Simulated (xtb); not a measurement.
xtb input (GFN2-xTB):

```bash
xtb mol.xyz --gfn 2 --ohess tight --chrg 0 --uhf 2
```
mol.xyz:
```
5

O      0.79721487    -0.55184084    -0.07773991
C     -0.40783583     0.03947621     0.05738126
O     -0.64841327     1.15714614     0.04778371
H      1.49232207     0.13419429    -0.02311096
H     -1.16097885    -0.74786332     0.02386230
```

Output:

```
           -------------------------------------------------
          |                Calculation Setup                |
           -------------------------------------------------

           -------------------------------------------------
          |                 G F N 2 - x T B                 |
           -------------------------------------------------

        Reference                      10.1021/acs.jctc.8b01176
      * Hamiltonian:
        H0-scaling (s, p, d)           1.850000    2.230000    2.230000
        zeta-weighting                 0.500000
      * Dispersion:
        s8                             2.700000
        a1                             0.520000
        a2                             5.000000
        s9                             5.000000
      * Repulsion:
        kExp                           1.500000    1.000000
        rExp                           1.000000
      * Coulomb:
        alpha                          2.000000
        third order                    shell-resolved
        anisotropic                    true
        a3                             3.000000
        a5                             4.000000
        cn-shift                       1.200000
        cn-exp                         4.000000
        max-rad                        5.000000

          ...................................................
          :                      SETUP                      :
          :.................................................:
          :  # basis functions                  14          :
          :  # atomic orbitals                  14          :
          :  # shells                            8          :
          :  # electrons                        18          :
          :  max. iterations                   250          :
          :  Hamiltonian                  GFN2-xTB          :
          :  restarted?                      false          :
          :  GBSA solvation                  false          :
          :  PC potential                    false          :
          :  electronic temp.          300.0000000     K    :
          :  accuracy                    1.0000000          :
          :  -> integral cutoff          0.2500000E+02      :
          :  -> integral neglect         0.1000000E-07      :
          :  -> SCF convergence          0.1000000E-05 Eh   :
          :  -> wf. convergence          0.1000000E-03 e    :
          :  Broyden damping             0.4000000          :
          :  net charge                          0          :
          :  unpaired electrons                  2          :
          ...................................................

 iter      E             dE          RMSdq      gap      omega  full diag
   1    -11.1593854 -0.111594E+02  0.459E+00    8.20       0.0  T
   2    -11.1623161 -0.293071E-02  0.269E+00    7.97       1.0  T
   3    -11.1624198 -0.103751E-03  0.551E-01    7.81       1.0  T
   4    -11.1629606 -0.540794E-03  0.181E-01    7.79       1.0  T
   5    -11.1629766 -0.159438E-04  0.627E-02    7.81       1.0  T
   6    -11.1629776 -0.100058E-05  0.196E-02    7.83       2.3  T
[...]
molecular quadrupole (traceless):
                xx          xy          yy          xz          yz          zz
 q only:        1.983       2.777      -2.339      -1.265       0.353       0.356
  q+dip:        1.965       4.271      -2.812      -1.445       0.902       0.847
   full:        2.290       4.368      -2.942      -1.497       0.817       0.652

           -------------------------------------------------
          |                Geometry Summary                 |
           -------------------------------------------------

      molecular mass/u    :       46.0254272
   center of mass at/Å    :       -0.0677954       0.2510244       0.2137796
  moments of inertia/u·Å² :        0.6130854E+01   0.4781496E+02   0.5201596E+02
rotational constants/cm⁻¹ :        0.2749639E+01   0.3525598E+00   0.3240858E+00

 * 2 selected distances

     #   Z          #   Z                                           value/Å
     1   8 O        2   6 C                                       1.3603974 (max)
     1   8 O        4   1 H                                       0.9758458 (min)

 * 2 distinct bonds (by element types)

   Z      Z             #   av. dist./Å        max./Å        min./Å
   1 H    8 O           1     0.9758458     0.9758458     0.9758458
   6 C    8 O           1     1.3603974     1.3603974     1.3603974

           -------------------------------------------------
          |               Frequency Printout                |
           -------------------------------------------------
 projected vibrational frequencies (cm⁻¹)
eigval :       -0.00    -0.00     0.00     0.00     0.00     0.00
eigval :      269.09   498.69   728.55   958.22  1058.54  1182.24
eigval :     1454.46  2275.72  3259.62
 reduced masses (amu)
   1: 14.37   2: 14.47   3: 15.40   4: 14.62   5: 14.11   6:  6.81   7:  4.32   8: 12.37
   9:  5.21  10:  9.00  11:  6.67  12:  4.25  13: 12.98  14:  1.64  15:  1.85
 IR intensities (km·mol⁻¹)
   1:  2.28   2:  1.99   3:  4.63   4:  4.21   5:  0.23   6: 28.95   7:152.59   8: 60.78
   9: 21.23  10: 25.63  11:120.01  12: 16.94  13:132.93  14:  6.15  15:  9.71
 Raman intensities (Ä⁴*amu⁻¹)
   1:  0.00   2:  0.00   3:  0.00   4:  0.00   5:  0.00   6:  0.00   7:  0.00   8:  0.00
   9:  0.00  10:  0.00  11:  0.00  12:  0.00  13:  0.00  14:  0.00  15:  0.00
 output can be read by thermo (or use thermo option).
 writing <g98.out> molden fake output.
 recommended (thermochemical) frequency scaling factor: 1.0
           -------------------------------------------------
          |             Thermodynamic Functions             |
           -------------------------------------------------

c1  symmetry found (for desy threshold:  0.10E+00) used in thermo

          ...................................................
          :                      SETUP                      :
          :.................................................:
          :  # frequencies                           9      :
          :  # imaginary freq.                       0      :
          :  linear?                             false      :
Note: The following floating-point exceptions are signalling: IEEE_UNDERFLOW_FLAG IEEE_DENORMAL
normal termination of xtb
          :  only rotor calc.                    false      :
          :  symmetry                               c1      :
          :  rotational number                       1      :
          :  scaling factor                  1.0000000      :
          :  rotor cutoff                   50.0000000 cm⁻¹ :
          :  imag. cutoff                  -20.0000000 cm⁻¹ :
          :.................................................:

    mode    ω/cm⁻¹     T·S(HO)/kcal·mol⁻¹    T·S(FR)/kcal·mol⁻¹   T·S(vib)
   ------------------------------------------------------------------------
       1    269.09    -0.47765 ( 99.88%)    -0.55744 (  0.12%)    -0.47774
   ------------------------------------------------------------------------

   temp. (K)  partition function   enthalpy   heat capacity  entropy
                                   cal/mol     cal/K/mol   cal/K/mol   J/K/mol
 298.15  VIB   1.59                  554.565      4.809      2.782
         ROT  0.943E+04              888.752      2.981     21.168
         INT  0.150E+05             1443.317      7.790     23.950
         TR   0.302E+27             1481.254      4.968     37.388
         TOT                        2924.5710    12.7581    61.3378   256.6375

       T/K    H(0)-H(T)+PV         H(T)/Eh          T*S/Eh         G(T)/Eh
   ------------------------------------------------------------------------
    298.15    0.466060E-02    0.312813E-01    0.291436E-01    0.213769E-02
   ------------------------------------------------------------------------

         :::::::::::::::::::::::::::::::::::::::::::::::::::::
         ::                  THERMODYNAMIC                  ::
         :::::::::::::::::::::::::::::::::::::::::::::::::::::
         :: total free energy         -11.102452506991 Eh   ::
         ::.................................................::
         :: total energy              -11.104590196141 Eh   ::
         :: zero point energy           0.026620673434 Eh   ::
         :: G(RRHO) w/o ZPVE           -0.024482984284 Eh   ::
         :: G(RRHO) contrib.            0.002137689150 Eh   ::
         :::::::::::::::::::::::::::::::::::::::::::::::::::::

optimized geometry written to: xtbopt.xyz

           -------------------------------------------------
          | TOTAL ENERGY              -11.104590196141 Eh   |
          | TOTAL ENTHALPY            -11.073308922117 Eh   |
          | TOTAL FREE ENERGY         -11.102452506991 Eh   |
          | GRADIENT NORM               0.000194680581 Eh/α |
          | HOMO-LUMO GAP              10.062014942789 eV   |
           -------------------------------------------------

------------------------------------------------------------------------
------------------------------------------------------------------------
 total:
 SCF:
 ANC optimizer:
 analytical hessian:
```
